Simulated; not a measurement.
With DFT-r²SCAN with PAW potentials, CaBr2 in the orthorhombic phase (Pnnm; Ca on 2a, Br on 4g) relaxes to a = 6.587 Å, b = 6.933 Å, c = 4.337 Å. Ca has 6 nearest neighbours from 2.90 Å (octahedral). Its formation energy from the elements is -2.31 eV/atom, with no fitted shifts.

The Kohn–Sham gap is 5.18 eV (smallest direct gap 5.18 eV). The electron mass is 0.52, 1.0, 1.1 mₑ (principal values). The hole mass is 1.8, 3.2, 4.0 mₑ (principal values).

The bulk modulus is 22.6 GPa. Bader charges are Ca +1.58, Br -0.79 e.

Measured, for comparison: ΔH_f (eV/atom) -2.36 [room temperature; 298 K; as given in Amanda Wang, Ryan Kingsbury, Matthew McDermott et al., Scientific Reports (2021), doi:10.1038/s41598-021-94550-5] against -2.31. The calculation is for a static lattice.

The first step of the workflow began from a Materials Project structure, measured or hypothetical; the Crystallography Open Database files this formula in space group No. 58, but the cells were not matched. Its standing as an ambient phase is unchecked. The r²SCAN relaxation kept the symmetry of its start; its stability against distortions is not shown here. The references are the lowest solids computed at this level, not always the standard phases. Spin–orbit coupling is left out wherever it is not named.

Potentials: the later of the program's two PAW sets.
